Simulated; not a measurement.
# NH3+ (doublet): one geometry, many settings at distance N1–H2 = 2.227 Å

Aim: run NH3+ (doublet) at one geometry under a spread of methods and options, and see what each costs and gives.

The runs use an electronic-structure code, Gaussian basis; the settings change from run to run.

14 further runs of the same task are left out: 8 that didn't finish, 6 set aside as unsound or not needed.

### Step 1. The system

The geometry derives from a PBE0/def2-TZVP stationary point (not a proven minimum). One bond is set to the value named and the two fragments are kept rigid.

4 atoms, charge 1, spin multiplicity 2.

Atoms are counted from 1 here; the program's logs count them from 0.

Bond lengths: N1–H3 1.024 Å, N1–H4 1.024 Å. Angles: H3–N1–H4 120.0°.

### Step 2. MRCISD+Q(5,5)/6-31G

The input, in.yaml:

```yaml
crystal:
  periodic: [false, false, false]
  atoms:
    - {symbol: N, position_ang: [-0.071186, -0.000956, 0.000005]}
    - {symbol: H, position_ang: [2.155613, 0.028955, -0.000147]}
    - {symbol: H, position_ang: [-0.595108, 0.878990, -0.002757]}
    - {symbol: H, position_ang: [-0.571284, -0.894657, 0.002837]}
basis:
  gaussian: {orbitals: 6-31G, fitting: {mean_field: def2-universal-jkfit}, point_charges: [{charge: 1.00, position_ang: [6.254, -0.793, -0.301]}]}
total_charge: 1
magnetization: {spin_polarized: false, initial_magnetization: 1}
hamiltonian: {pseudopotentials: {relativity: scalar}}
correlation: {method: fic_mrcisd_q, electrons: outside_noble_gas, active_space: {window: {electrons: 5, orbitals: 5}, states: [{multiplicity: 2, weights: [1, 0.5, 1]}], root: 1}}
```

Run with:

```bash
> dft run in.yaml --threads 1 --pin off --events-out ev --progress --plain --max-ram 2393MiB
```

Log:

```text
Functional definition: HF
  name "HF"
  cite "Fock, Z. Phys. 61, 126 (1930) doi:10.1007/BF01340294"
  parent pbe
  exchange = exact_x
  correlation = 0
131 factors; integrals over basis functions are off by at most 1.7e-1 eV
mean field evaluation 1: about -1507.8552 eV, gradient 3.8e1 eV
mean field evaluation 2: about -1503.7599 eV, gradient 4.4e1 eV
mean field evaluation 4: about -1511.5647 eV, gradient 7.7e0 eV
mean field evaluation 8: about -1512.1124 eV, gradient 5.9e-2 eV
mean field evaluation 16: about -1509.2793 eV, gradient 1.0e0 eV
mean field -1512.11239762 eV, -55.5691056660 hartree, gradient 2.2e-6 eV, S^2 0.750000; 3 other end points of the search recorded, 0 dependent functions left out
reference -1512.11239762 eV, -55.5691056660 hartree; 5, 4 occupied and 10, 11 virtual orbitals, 131 factors
state -1514.80590662 eV, -55.6680902959 hartree
state -1512.45453583 eV, -55.5816790134 hartree
state -1511.61505841 eV, -55.5508287869 hartree
contracted CI cycle   1: correlation 0.00000000 eV, 0.0000000000 hartree, residual 1.09e1 eV
contracted CI cycle   2: correlation -1.56708940 eV, -0.0575894733 hartree, residual 2.25e0 eV
contracted CI cycle   3: correlation -1.65031217 eV, -0.0606478538 hartree, residual 6.33e-1 eV
contracted CI cycle   4: correlation -1.65786372 eV, -0.0609253681 hartree, residual 2.01e-1 eV
contracted CI cycle   5: correlation -1.65854797 eV, -0.0609505136 hartree, residual 5.70e-2 eV
contracted CI cycle   6: correlation -1.65860353 eV, -0.0609525555 hartree, residual 1.39e-2 eV
contracted CI cycle   7: correlation -1.65860690 eV, -0.0609526795 hartree, residual 4.05e-3 eV
contracted CI cycle   8: correlation -1.65860720 eV, -0.0609526902 hartree, residual 1.20e-3 eV
state -1514.80590662 eV, -55.6680902959 hartree; corrected -1516.51013723 eV, -55.7307196158 hartree
contracted CI cycle   1: correlation 0.00000000 eV, 0.0000000000 hartree, residual 1.09e1 eV
contracted CI cycle   2: correlation -1.54115087 eV, -0.0566362498 hartree, residual 2.25e0 eV
contracted CI cycle   3: correlation -1.61613129 eV, -0.0593917295 hartree, residual 5.46e-1 eV
contracted CI cycle   4: correlation -1.62107845 eV, -0.0595735342 hartree, residual 1.51e-1 eV
contracted CI cycle   5: correlation -1.62149299 eV, -0.0595887683 hartree, residual 5.11e-2 eV
contracted CI cycle   6: correlation -1.62153975 eV, -0.0595904869 hartree, residual 1.83e-2 eV
contracted CI cycle   7: correlation -1.62154530 eV, -0.0595906906 hartree, residual 6.53e-3 eV
contracted CI cycle   8: correlation -1.62154594 eV, -0.0595907141 hartree, residual 2.03e-3 eV
contracted CI cycle   9: correlation -1.62154600 eV, -0.0595907165 hartree, residual 6.10e-4 eV
state -1512.45453583 eV, -55.5816790134 hartree; corrected -1514.11735869 eV, -55.6427866262 hartree
contracted CI cycle   1: correlation 0.00000000 eV, 0.0000000000 hartree, residual 1.09e1 eV
contracted CI cycle   2: correlation -1.56139492 eV, -0.0573802050 hartree, residual 2.23e0 eV
contracted CI cycle   3: correlation -1.63677039 eV, -0.0601502025 hartree, residual 5.49e-1 eV
contracted CI cycle   4: correlation -1.64178427 eV, -0.0603344592 hartree, residual 1.43e-1 eV
contracted CI cycle   5: correlation -1.64211682 eV, -0.0603466802 hartree, residual 3.79e-2 eV
contracted CI cycle   6: correlation -1.64214133 eV, -0.0603475808 hartree, residual 9.23e-3 eV
contracted CI cycle   7: correlation -1.64214273 eV, -0.0603476321 hartree, residual 2.78e-3 eV
contracted CI cycle   8: correlation -1.64214285 eV, -0.0603476367 hartree, residual 9.28e-4 eV
state -1511.61505841 eV, -55.5508287869 hartree; corrected -1513.30004208 eV, -55.6127507950 hartree
state -1514.80492749 eV, -55.6680543135 hartree
state -1512.45357644 eV, -55.5816437564 hartree
state -1511.61391365 eV, -55.5507867178 hartree
contracted CI cycle   1: correlation 0.00000000 eV, 0.0000000000 hartree, residual 1.09e1 eV
contracted CI cycle   2: correlation -1.56795573 eV, -0.0576213102 hartree, residual 2.25e0 eV
contracted CI cycle   3: correlation -1.65122834 eV, -0.0606815221 hartree, residual 6.33e-1 eV
contracted CI cycle   4: correlation -1.65879482 eV, -0.0609595853 hartree, residual 2.01e-1 eV
contracted CI cycle   5: correlation -1.65948159 eV, -0.0609848234 hartree, residual 5.71e-2 eV
contracted CI cycle   6: correlation -1.65953729 eV, -0.0609868705 hartree, residual 1.39e-2 eV
contracted CI cycle   7: correlation -1.65954065 eV, -0.0609869941 hartree, residual 4.04e-3 eV
contracted CI cycle   8: correlation -1.65954094 eV, -0.0609870048 hartree, residual 1.20e-3 eV
state -1514.80492749 eV, -55.6680543135 hartree; corrected -1516.51015138 eV, -55.7307201358 hartree
contracted CI cycle   1: correlation 0.00000000 eV, 0.0000000000 hartree, residual 1.09e1 eV
contracted CI cycle   2: correlation -1.54206182 eV, -0.0566697265 hartree, residual 2.25e0 eV
contracted CI cycle   3: correlation -1.61711583 eV, -0.0594279107 hartree, residual 5.46e-1 eV
contracted CI cycle   4: correlation -1.62206911 eV, -0.0596099401 hartree, residual 1.51e-1 eV
contracted CI cycle   5: correlation -1.62248344 eV, -0.0596251665 hartree, residual 5.10e-2 eV
contracted CI cycle   6: correlation -1.62252999 eV, -0.0596268774 hartree, residual 1.82e-2 eV
contracted CI cycle   7: correlation -1.62253549 eV, -0.0596270796 hartree, residual 6.51e-3 eV
contracted CI cycle   8: correlation -1.62253613 eV, -0.0596271029 hartree, residual 2.02e-3 eV
contracted CI cycle   9: correlation -1.62253619 eV, -0.0596271053 hartree, residual 6.09e-4 eV
state -1512.45357644 eV, -55.5816437564 hartree; corrected -1514.11745848 eV, -55.6427902934 hartree
contracted CI cycle   1: correlation 0.00000000 eV, 0.0000000000 hartree, residual 1.09e1 eV
contracted CI cycle   2: correlation -1.56242631 eV, -0.0574181080 hartree, residual 2.23e0 eV
contracted CI cycle   3: correlation -1.63789408 eV, -0.0601914972 hartree, residual 5.49e-1 eV
contracted CI cycle   4: correlation -1.64292026 eV, -0.0603762058 hartree, residual 1.44e-1 eV
contracted CI cycle   5: correlation -1.64325441 eV, -0.0603884856 hartree, residual 3.80e-2 eV
contracted CI cycle   6: correlation -1.64327906 eV, -0.0603893917 hartree, residual 9.23e-3 eV
contracted CI cycle   7: correlation -1.64328046 eV, -0.0603894431 hartree, residual 2.77e-3 eV
contracted CI cycle   8: correlation -1.64328059 eV, -0.0603894477 hartree, residual 9.23e-4 eV
state -1511.61391365 eV, -55.5507867178 hartree; corrected -1513.30011274 eV, -55.6127533915 hartree
state -1514.80492749 eV, -55.6680543135 hartree; corrected -1516.51015138 eV, -55.7307201358 hartree
state -1512.45357644 eV, -55.5816437564 hartree; corrected -1514.11745848 eV, -55.6427902934 hartree
state -1511.61391365 eV, -55.5507867178 hartree; corrected -1513.30011274 eV, -55.6127533915 hartree
WARN: the results are in doubt because another end's mean lies 0.001 eV lower, and its corrected mean 0.000 eV higher
Total energy: -1514.11745848 eV, -55.6427902934 hartree
Relativity: scalar
In doubt: another end's mean lies 0.001 eV lower, and its corrected mean 0.000 eV higher
```

Run time: 0.66 s. Hardware: 1 thread of Arm Neoverse V1, shared host.

From the report: 100 determinants; active occupations (of the averaged states) 1.98, 1.40, 0.85, 0.76, 0.02. The program marks this result as in doubt; its last lines say why.

### Step 3. BCCD(T) on ROHF/6-31G

The input, in.yaml:

```yaml
crystal:
  periodic: [false, false, false]
  atoms:
    - {symbol: N, position_ang: [-0.071186, -0.000956, 0.000005]}
    - {symbol: H, position_ang: [2.155613, 0.028955, -0.000147]}
    - {symbol: H, position_ang: [-0.595108, 0.878990, -0.002757]}
    - {symbol: H, position_ang: [-0.571284, -0.894657, 0.002837]}
basis:
  gaussian: {orbitals: 6-31G}
total_charge: 1
magnetization: {spin_polarized: false, initial_magnetization: 1}
correlation: {method: bccd_t, electrons: outside_noble_gas, diis_vectors: 4}
scf: {omitted_lower_state_checks: [cluster_reference]}
output: {forces: true}
```

Same command.

Log:

```text
Functional definition: HF
  name "HF"
  cite "Fock, Z. Phys. 61, 126 (1930) doi:10.1007/BF01340294"
  parent pbe
  exchange = exact_x
  correlation = 0
these checks for a lower state are left out or cut short: cluster_reference
228 factors; integrals over basis functions are off by at most 3.0e-4 eV
mean field evaluation 1: about -1510.1895 eV, gradient 3.8e1 eV
mean field evaluation 2: about -1510.1894 eV, gradient 3.8e1 eV
mean field evaluation 4: about -1513.0955 eV, gradient 1.3e1 eV
mean field evaluation 8: about -1514.1806 eV, gradient 4.1e-1 eV
mean field evaluation 16: about -1512.7340 eV, gradient 2.2e0 eV
mean field -1514.18045033 eV, -55.6451052011 hartree, gradient 4.7e-6 eV, S^2 0.750000; 3 other end points of the search recorded, 0 dependent functions left out
1 core orbitals not correlated: weight in the atoms' cores, before any rotation towards them, 1.000 or more for the frozen orbitals, at most 0.000 for the correlated occupied ones
reference -1514.18045033 eV, -55.6451052011 hartree; 4, 3 occupied and 10, 11 virtual orbitals, 228 factors
second order -2.94968472 eV of doubles, -0.04377825 eV of singles
cycle   1  -3.28283680 eV  change   -2.9e-1 eV  update   1.2e-1
cycle   2  -3.56173365 eV  change   -2.8e-1 eV  update   7.0e-2
cycle   3  -3.91717964 eV  change   -3.6e-1 eV  update   5.9e-2
cycle   4  -3.86351476 eV  change    5.4e-2 eV  update   2.7e-2
cycle   5  -3.91825952 eV  change   -5.5e-2 eV  update   2.2e-2
cycle   6  -3.90220071 eV  change    1.6e-2 eV  update   1.2e-2
cycle   7  -3.91383029 eV  change   -1.2e-2 eV  update   6.7e-3
cycle   8  -3.91754115 eV  change   -3.7e-3 eV  update   2.3e-3
cycle   9  -3.92207220 eV  change   -4.5e-3 eV  update   1.3e-3
cycle  10  -3.92271483 eV  change   -6.4e-4 eV  update   8.1e-4
cycle  11  -3.92192641 eV  change    7.9e-4 eV  update   6.9e-4
cycle  12  -3.92177125 eV  change    1.6e-4 eV  update   6.2e-4
cycle  13  -3.91952197 eV  change    2.2e-3 eV  update   4.6e-4
cycle  14  -3.91884088 eV  change    6.8e-4 eV  update   2.6e-4
cycle  15  -3.91867310 eV  change    1.7e-4 eV  update   1.7e-4
cycle  16  -3.91863009 eV  change    4.3e-5 eV  update   1.2e-4
cycle  17  -3.91863249 eV  change   -2.4e-6 eV  update   7.6e-5
cycle  18  -3.91863024 eV  change    2.3e-6 eV  update   4.7e-5
cycle  19  -3.91865718 eV  change   -2.7e-5 eV  update   3.2e-5
cycle  20  -3.91865612 eV  change    1.1e-6 eV  update   1.7e-5
cycle  21  -3.91865663 eV  change   -5.1e-7 eV  update   1.1e-5
cycle  22  -3.91864869 eV  change    7.9e-6 eV  update   8.1e-6
cycle  23  -3.91863410 eV  change    1.5e-5 eV  update   6.4e-6
cycle  24  -3.91861971 eV  change    1.4e-5 eV  update   3.8e-6
cycle  25  -3.91861890 eV  change    8.1e-7 eV  update   1.7e-6
cycle  26  -3.91861756 eV  change    1.3e-6 eV  update   1.3e-6
cycle  27  -3.91861798 eV  change   -4.2e-7 eV  update   5.8e-7
perturbative correction -0.08853330 eV, -0.0032535386 hartree
the calculation of the forces begins
Total energy: -1518.18760160 eV, -55.7923652942 hartree
Atom 0 at    -0.071186    -0.000956     0.000005 Å, force     1.551885     0.020845    -0.000106 eV/Å
Atom 1 at     2.155613     0.028955    -0.000147 Å, force    -2.414071    -0.032426     0.000165 eV/Å
Atom 2 at    -0.595108     0.878990    -0.002757 Å, force     0.421266     0.737398    -0.002337 eV/Å
Atom 3 at    -0.571284    -0.894657     0.002837 Å, force     0.440920    -0.725817     0.002278 eV/Å
Dipole moment:     0.145720     0.001957    -0.000010 e Å
Checks for a lower state left out: cluster_reference
```

It took 0.57 s on 1 thread of Arm Neoverse V1, shared host.

From the report: correlation -4.0072 eV; largest double amplitude 0.25.

### Step 4. CCSDT(Q)/B on UHF/6-31G

in.yaml, as its differences from that of step 3:

```diff
@@ -10,5 +10,3 @@
 total_charge: 1
-magnetization: {spin_polarized: false, initial_magnetization: 1}
-correlation: {method: bccd_t, electrons: outside_noble_gas, diis_vectors: 4}
-scf: {omitted_lower_state_checks: [cluster_reference]}
-output: {forces: true}
+magnetization: {spin_polarized: true, initial_magnetization: 1}
+correlation: {method: ccsdt_q_b, electrons: outside_noble_gas}
```

Launched as before.

Log:

```text
Functional definition: HF
  name "HF"
  cite "Fock, Z. Phys. 61, 126 (1930) doi:10.1007/BF01340294"
  parent pbe
  exchange = exact_x
  correlation = 0
342 factors; integrals over basis functions are off by at most 1.2e-7 eV
mean field evaluation 1: about -1510.1564 eV, gradient 2.8e1 eV
mean field evaluation 2: about -1510.1567 eV, gradient 2.8e1 eV
mean field evaluation 4: about -1514.3190 eV, gradient 1.9e0 eV
mean field evaluation 8: about -1514.1891 eV, gradient 1.4e0 eV
mean field evaluation 16: about -1515.5921 eV, gradient 3.1e-6 eV
mean field evaluation 32: about -1514.3195 eV, gradient 1.9e0 eV
mean field evaluation 64: about -1514.4330 eV, gradient 3.3e-6 eV
mean field evaluation 96: about -1514.1868 eV, gradient 3.3e0 eV
mean field evaluation 128: about -1511.5676 eV, gradient 5.8e0 eV
mean field evaluation 160: about -1513.4745 eV, gradient 1.9e-2 eV
mean field evaluation 192: about -1508.0209 eV, gradient 2.9e0 eV
mean field evaluation 224: about -1513.4745 eV, gradient 1.8e-3 eV
mean field evaluation 256: about -1511.1840 eV, gradient 1.3e-1 eV
mean field -1515.59213248 eV, -55.6969835634 hartree, gradient 3.0e-6 eV, S^2 1.563239; 7 other end points of the search recorded, 0 dependent functions left out
determinant -1515.59213248 eV, -55.6969835634 hartree, with singles and doubles -1517.99351644 eV, -55.7852327964 hartree
determinant -1514.43302454 eV, -55.6543871322 hartree, with singles and doubles -1517.89287621 eV, -55.7815343358 hartree
determinant -1513.47454931 eV, -55.6191638174 hartree, with singles and doubles -1516.10953563 eV, -55.7159977783 hartree
determinant -1512.76475214 eV, -55.5930792524 hartree, with singles and doubles -1515.33278998 eV, -55.6874529023 hartree
determinant -1515.59213248 eV, -55.6969835634 hartree, with singles and doubles -1518.11584436 eV, -55.7897282645 hartree
determinant -1514.43302454 eV, -55.6543871322 hartree, with singles and doubles -1518.03788279 eV, -55.7868632295 hartree
determinant -1514.18600101 eV, -55.6453091848 hartree, with singles and doubles -1518.03045491 eV, -55.7865902601 hartree
determinant -1514.18600101 eV, -55.6453091848 hartree, with singles and doubles -1518.07007671 eV, -55.7880463342 hartree
1 core orbitals not correlated: weight in the atoms' cores, before any rotation towards them, 1.000 or more for the frozen orbitals, at most 0.000 for the correlated occupied ones
reference -1515.59213248 eV, -55.6969835634 hartree; 4, 3 occupied and 10, 11 virtual orbitals, 342 factors
second order -1.78516595 eV of doubles, -0.00000000 eV of singles
cycle   1  -2.05350835 eV  change   -2.7e-1 eV  update   5.4e-2
cycle   2  -2.26795067 eV  change   -2.1e-1 eV  update   3.5e-2
cycle   3  -2.33338062 eV  change   -6.5e-2 eV  update   2.6e-2
cycle   4  -2.37365692 eV  change   -4.0e-2 eV  update   1.9e-2
cycle   5  -2.41979604 eV  change   -4.6e-2 eV  update   1.4e-2
cycle   6  -2.48761424 eV  change   -6.8e-2 eV  update   1.2e-2
cycle   7  -2.53404762 eV  change   -4.6e-2 eV  update   8.8e-3
cycle   8  -2.56274422 eV  change   -2.9e-2 eV  update   7.1e-3
cycle   9  -2.59485434 eV  change   -3.2e-2 eV  update   6.0e-3
cycle  10  -2.62069955 eV  change   -2.6e-2 eV  update   4.0e-3
cycle  11  -2.62113239 eV  change   -4.3e-4 eV  update   1.7e-3
cycle  12  -2.62404219 eV  change   -2.9e-3 eV  update   8.0e-4
cycle  13  -2.62326668 eV  change    7.8e-4 eV  update   3.1e-4
cycle  14  -2.62304480 eV  change    2.2e-4 eV  update   9.7e-5
cycle  15  -2.62318661 eV  change   -1.4e-4 eV  update   3.8e-5
cycle  16  -2.62316750 eV  change    1.9e-5 eV  update   1.6e-5
cycle  17  -2.62316936 eV  change   -1.9e-6 eV  update   7.7e-6
cycle  18  -2.62315821 eV  change    1.1e-5 eV  update   3.1e-6
cycle  19  -2.62315348 eV  change    4.7e-6 eV  update   1.4e-6
cycle  20  -2.62314931 eV  change    4.2e-6 eV  update   6.9e-7
cycle  21  -2.62314736 eV  change    2.0e-6 eV  update   2.4e-7
cycle  22  -2.62314662 eV  change    7.4e-7 eV  update   1.4e-7
cycle  23  -2.62314620 eV  change    4.3e-7 eV  update   6.7e-8
cycle  24  -2.62314595 eV  change    2.5e-7 eV  update   4.6e-8
perturbative correction -0.01038548 eV, -0.0003816593 hartree
Total energy: -1518.22566391 eV, -55.7937640583 hartree
```

Run time: 3 s. Hardware: 1 thread of Arm Neoverse V1, shared host.

From the report: ⟨S²⟩ of the determinant 1.563 (pure doublet: 0.75); correlation -2.6335 eV; T1 0.100; largest double amplitude 0.32. The determinant is far from a pure spin state, so its energy mixes those of several spin states (harmless only where they are near-degenerate, as at dissociation).

(Part 1 of 2 ends here.)
